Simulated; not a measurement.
# AlNH3 (quartet): one geometry, many settings at distance Al1–H4 along a hydrogen transfer = 1.875 Å

What do other methods and options give for AlNH3 (quartet) at this geometry, and how long do they take?

Computed with an electronic-structure code, Gaussian basis. Level: the settings change from run to run.

20 further runs of the same task are left out: 9 for a known fault of the program, 11 that didn't finish.

## Step 1: The system

The geometry derives from fragments relaxed apart (PBE0/def2-TZVP) and kept rigid, so it is no stationary point. A hydrogen atom is moved between rigid fragments.

5 atoms, charge 0, spin multiplicity 4.

Atoms are counted from 1 here; the program's logs count them from 0.

Bond lengths: Al1–H2 1.586 Å, Al1–H3 1.586 Å, Al1–H4 1.875 Å, H4–N5 1.156 Å. Angles: H2–Al1–H3 120.0°, H2–Al1–H4 120.0°, H3–Al1–H4 120.0°, Al1–H4–N5 180.0°.

## Step 2: MP2 on UHF/cc-pVDZ

in.yaml reads:

```yaml
crystal:
  periodic: [false, false, false]
  atoms:
    - {symbol: Al, position_ang: [-0.971228, 0.000000, 0.000000]}
    - {symbol: H, position_ang: [-1.764152, 1.373384, 0.000000]}
    - {symbol: H, position_ang: [-1.764152, -1.373384, 0.000000]}
    - {symbol: H, position_ang: [0.903772, 0.000000, 0.000000]}
    - {symbol: N, position_ang: [2.059772, 0.000000, 0.000000]}
basis:
  gaussian: {orbitals: cc-pVDZ}
magnetization: {spin_polarized: true, initial_magnetization: 3}
correlation: {method: mp2, electrons: outside_noble_gas}
```

Launch:

```bash
dft run in.yaml --threads 1 --pin off --events-out ev --progress --plain --max-ram 2393MiB
```

The program printed:

```text
Functional definition: HF
  name "HF"
  cite "Fock, Z. Phys. 61, 126 (1930) doi:10.1007/BF01340294"
  parent pbe
  exchange = exact_x
  correlation = 0
448 factors; integrals over basis functions are off by at most 1.0e-3 eV
mean field evaluation 1: about -8107.0733 eV, gradient 9.0e0 eV
mean field evaluation 2: about -8107.1045 eV, gradient 9.1e0 eV
mean field evaluation 4: about -8108.0481 eV, gradient 1.1e0 eV
mean field evaluation 8: about -8108.0684 eV, gradient 7.2e-4 eV
mean field -8108.06844425 eV, -297.9660194799 hartree, gradient 4.4e-6 eV, S^2 3.788174; 0 other end points of the search recorded, 0 dependent functions left out
6 core orbitals not correlated: weight in the atoms' cores, before any rotation towards them, 1.000 or more for the frozen orbitals, at most 0.000 for the correlated occupied ones
reference -8108.06844425 eV, -297.9660194799 hartree; 7, 4 occupied and 34, 37 virtual orbitals, 448 factors
second order -4.55368827 eV of doubles, -0.00000000 eV of singles
Total energy: -8112.62213252 eV, -298.1333644374 hartree
```

Wall time 0.33 s (1 thread of Arm Neoverse V1, shared host).

From the report: ⟨S²⟩ of the determinant 3.788 (pure quartet: 3.75).

## Step 3: CCSD on UHF/def2-SVP

Changes to in.yaml since step 2:

```diff
@@ -9,4 +9,6 @@
 basis:
-  gaussian: {orbitals: cc-pVDZ}
+  gaussian: {orbitals: def2-SVP}
 magnetization: {spin_polarized: true, initial_magnetization: 3}
-correlation: {method: mp2, electrons: outside_noble_gas}
+hamiltonian: {pseudopotentials: {relativity: none}}
+correlation: {method: ccsd, electrons: outside_noble_gas}
+output: {forces: true}
```

Same command.

The program printed:

```text
Functional definition: HF
  name "HF"
  cite "Fock, Z. Phys. 61, 126 (1930) doi:10.1007/BF01340294"
  parent pbe
  exchange = exact_x
  correlation = 0
455 factors; integrals over basis functions are off by at most 1.5e-3 eV
mean field evaluation 1: about -8103.5033 eV, gradient 9.3e0 eV
mean field evaluation 2: about -8103.5282 eV, gradient 9.4e0 eV
mean field evaluation 4: about -8104.4844 eV, gradient 1.1e0 eV
mean field evaluation 8: about -8104.5057 eV, gradient 7.9e-4 eV
mean field evaluation 16: about -8104.4439 eV, gradient 1.1e0 eV
mean field evaluation 32: about -8102.5669 eV, gradient 5.5e-3 eV
mean field -8104.50569622 eV, -297.8350909049 hartree, gradient 5.8e-6 eV, S^2 3.788541; 1 other end points of the search recorded, 0 dependent functions left out
determinant -8104.50569622 eV, -297.8350909049 hartree, with singles and doubles -8110.05729910 eV, -298.0391085477 hartree
determinant -8102.56690459 eV, -297.7638416267 hartree, with singles and doubles -8108.35531886 eV, -297.9765619274 hartree
6 core orbitals not correlated: weight in the atoms' cores, before any rotation towards them, 1.000 or more for the frozen orbitals, at most 0.000 for the correlated occupied ones
reference -8104.50569622 eV, -297.8350909049 hartree; 7, 4 occupied and 34, 37 virtual orbitals, 455 factors
second order -4.49867916 eV of doubles, -0.00000000 eV of singles
cycle   1  -5.55168680 eV  change   -8.4e-5 eV  update   5.8e-4
cycle   2  -5.55178728 eV  change   -1.0e-4 eV  update   3.8e-4
cycle   3  -5.55186949 eV  change   -8.2e-5 eV  update   2.1e-4
cycle   4  -5.55187846 eV  change   -9.0e-6 eV  update   4.6e-5
cycle   5  -5.55191700 eV  change   -3.9e-5 eV  update   1.8e-5
cycle   6  -5.55194274 eV  change   -2.6e-5 eV  update   5.9e-6
cycle   7  -5.55194490 eV  change   -2.2e-6 eV  update   2.3e-6
cycle   8  -5.55194147 eV  change    3.4e-6 eV  update   1.0e-6
the calculation of the forces begins
Total energy: -8110.05763769 eV, -298.0391209908 hartree
Atom 0 at    -0.971228     0.000000     0.000000 Å, force    -0.933147    -0.000000    -0.000000 eV/Å
Atom 1 at    -1.764152     1.373384     0.000000 Å, force    -0.058848     0.031347    -0.000000 eV/Å
Atom 2 at    -1.764152    -1.373384     0.000000 Å, force    -0.058848    -0.031347     0.000000 eV/Å
Atom 3 at     0.903772     0.000000     0.000000 Å, force     0.671427     0.000000     0.000000 eV/Å
Atom 4 at     2.059772     0.000000     0.000000 Å, force     0.379417     0.000000     0.000000 eV/Å
Dipole moment:    -0.160448     0.000000     0.000000 e Å
```

Wall time 3.2 s (1 thread of Arm Neoverse V1, shared host).

From the report: ⟨S²⟩ of the determinant 3.789 (pure quartet: 3.75); correlation -5.5519 eV; T1 0.016; largest double amplitude 0.03.

## Step 4: CCSD(T) on ROHF/def2-SVP

Changes to in.yaml since step 3:

```diff
@@ -10,5 +10,4 @@
   gaussian: {orbitals: def2-SVP}
-magnetization: {spin_polarized: true, initial_magnetization: 3}
-hamiltonian: {pseudopotentials: {relativity: none}}
-correlation: {method: ccsd, electrons: outside_noble_gas}
-output: {forces: true}
+magnetization: {spin_polarized: false, initial_magnetization: 3}
+correlation: {method: ccsd_t, electrons: valence}
+scf: {lower_state_search: light}
```

Launched as before.

The program printed:

```text
Functional definition: HF
  name "HF"
  cite "Fock, Z. Phys. 61, 126 (1930) doi:10.1007/BF01340294"
  parent pbe
  exchange = exact_x
  correlation = 0
455 factors; integrals over basis functions are off by at most 1.5e-3 eV
mean field evaluation 1: about -8103.1966 eV, gradient 1.1e1 eV
mean field evaluation 2: about -8103.2151 eV, gradient 1.1e1 eV
mean field evaluation 4: about -8104.0923 eV, gradient 1.8e0 eV
mean field evaluation 8: about -8104.1422 eV, gradient 1.7e-1 eV
mean field evaluation 16: about -8103.1964 eV, gradient 1.1e1 eV
mean field evaluation 32: about -8102.2170 eV, gradient 6.3e-2 eV
mean field evaluation 64: about -8093.5999 eV, gradient 7.5e-1 eV
mean field evaluation 96: about -8096.5601 eV, gradient 3.4e-2 eV
mean field -8104.14265076 eV, -297.8217492303 hartree, gradient 1.4e-6 eV, S^2 3.750000; 1 other end points of the search recorded, 0 dependent functions left out
determinant -8104.14265076 eV, -297.8217492303 hartree, with singles and doubles -8110.05086588 eV, -298.0388721312 hartree
determinant -8102.21702552 eV, -297.7509838078 hartree, with singles and doubles -8108.35069720 eV, -297.9763920844 hartree
6 core orbitals not correlated: weight in the atoms' cores, before any rotation towards them, 1.000 or more for the frozen orbitals, at most 0.000 for the correlated occupied ones
reference -8104.14265076 eV, -297.8217492303 hartree; 7, 4 occupied and 34, 37 virtual orbitals, 455 factors
second order -4.70993654 eV of doubles, -0.18907511 eV of singles
cycle   1  -5.90821447 eV  change    6.6e-7 eV  update   4.1e-4
cycle   2  -5.90821808 eV  change   -3.6e-6 eV  update   2.4e-4
cycle   3  -5.90819563 eV  change    2.2e-5 eV  update   1.3e-4
cycle   4  -5.90819891 eV  change   -3.3e-6 eV  update   3.4e-5
cycle   5  -5.90823253 eV  change   -3.4e-5 eV  update   1.4e-5
cycle   6  -5.90824920 eV  change   -1.7e-5 eV  update   4.8e-6
cycle   7  -5.90824832 eV  change    8.8e-7 eV  update   2.1e-6
perturbative correction -0.10275341 eV, -0.0037761182 hartree
Total energy: -8110.15365249 eV, -298.0426494695 hartree
```

It took 1.9 s on 1 thread of Arm Neoverse V1, shared host.

From the report: correlation -6.0110 eV; T1 0.023; largest double amplitude 0.03.

## Step 5: CCSD(T)/6-31++G**

Changes to in.yaml since step 4:

```diff
@@ -9,5 +9,5 @@
 basis:
-  gaussian: {orbitals: def2-SVP}
-magnetization: {spin_polarized: false, initial_magnetization: 3}
-correlation: {method: ccsd_t, electrons: valence}
-scf: {lower_state_search: light}
+  gaussian: {orbitals: "6-31++G**"}
+magnetization: {spin_polarized: true, initial_magnetization: 3}
+hamiltonian: {xc: {name: B3LYP}}
+correlation: {method: ccsd_t, electrons: outside_noble_gas}
```

The command is unchanged.

The program printed:

```text
Functional definition: B3LYP
  name "B3LYP"
  cite "Stephens, Devlin, Chabalowski & Frisch, J. Phys. Chem. 98, 11623 (1994) doi:10.1021/j100096a001"
  cite "Becke, Phys. Rev. A 38, 3098 (1988) doi:10.1103/PhysRevA.38.3098"
  cite "Lee, Yang & Parr, Phys. Rev. B 37, 785 (1988) doi:10.1103/PhysRevB.37.785"
  cite "Vosko, Wilk & Nusair, Can. J. Phys. 58, 1200 (1980) doi:10.1139/p80-159"
  parameter a0 = 0.2
  parameter ax = 0.72
  parameter ac = 0.81
  exchange = (1 - a0 - ax)*slater_x + ax*b88_x + a0*exact_x
  correlation = (1 - ac)*vwn_rpa_c + ac*lyp_c
527 factors; integrals over basis functions are off by at most 1.3e-3 eV
mean field evaluation 1: about -8128.9697 eV, gradient 1.6e1 eV
mean field evaluation 2: about -8129.0213 eV, gradient 1.5e1 eV
mean field evaluation 4: about -8130.3374 eV, gradient 2.6e0 eV
mean field evaluation 8: about -8130.3851 eV, gradient 9.8e-2 eV
mean field evaluation 16: about -8130.3852 eV, gradient 1.1e-5 eV
mean field -8130.38524224 eV, -298.7861466793 hartree, gradient 2.3e-6 eV, S^2 3.759231; 0 other end points of the search recorded, 0 dependent functions left out
6 core orbitals not correlated: weight in the atoms' cores, before any rotation towards them, 1.000 or more for the frozen orbitals, at most 0.000 for the correlated occupied ones
reference -8107.24457301 eV, -297.9357427703 hartree; 7, 4 occupied and 47, 50 virtual orbitals, 527 factors
second order -4.84938714 eV of doubles, -0.23411671 eV of singles
cycle   1  -5.65131897 eV  change   -5.7e-1 eV  update   5.6e-2
cycle   2  -5.84193841 eV  change   -1.9e-1 eV  update   1.9e-2
cycle   3  -5.88049879 eV  change   -3.9e-2 eV  update   7.9e-3
cycle   4  -5.88167073 eV  change   -1.2e-3 eV  update   3.0e-3
cycle   5  -5.88177593 eV  change   -1.1e-4 eV  update   1.0e-3
cycle   6  -5.88189785 eV  change   -1.2e-4 eV  update   4.6e-4
cycle   7  -5.88194882 eV  change   -5.1e-5 eV  update   1.8e-4
cycle   8  -5.88199927 eV  change   -5.0e-5 eV  update   6.8e-5
cycle   9  -5.88201264 eV  change   -1.3e-5 eV  update   2.6e-5
cycle  10  -5.88200853 eV  change    4.1e-6 eV  update   9.5e-6
perturbative correction -0.11620206 eV, -0.0042703468 hartree
Total energy: -8113.24278359 eV, -298.1561729434 hartree
```

It took 3.4 s on 1 thread of Arm Neoverse V1, shared host.

From the report: ⟨S²⟩ of the determinant 3.759 (pure quartet: 3.75); correlation -5.9982 eV; T1 0.016; largest double amplitude 0.03. The orbitals are Kohn-Sham ones, so correlation energy and T1 don't compare with those on Hartree-Fock orbitals.

## Step 6: The runs in one table

Where basis and cores are those of an earlier UCCSDT(Q)/cc-pVDZ run (-8113.8589 eV), and the state is the same kind, the miss against it is given.

```
                                level         correlated  functions  energy (eV)  from UCCSDT(Q) (meV)    time
                   MP2 on UHF/cc-pVDZ  outside noble gas         47   -8112.6221                1236.8  0.33 s
                 CCSD on UHF/def2-SVP  outside noble gas         47   -8110.0576                         3.2 s
             CCSD(T) on ROHF/def2-SVP            valence         47   -8110.1537                         1.9 s
CCSD(T)/6-31++G** (on B3LYP orbitals)  outside noble gas         60   -8113.2428                         3.4 s
```

## Step 7: What came out

| quantity | value |
| --- | --- |
| runs | 4 |
| quickest | MP2 on UHF/cc-pVDZ, 0.33 s |
| slowest | CCSD(T)/6-31++G** (on B3LYP orbitals), 3.4 s |

Total energies in different bases, with other cores or another treatment of relativity can't be set against each other. CCSD(T)/6-31++G** (on B3LYP orbitals) took 10 times as long as MP2 on UHF/cc-pVDZ; the jobs differ in more than the method.
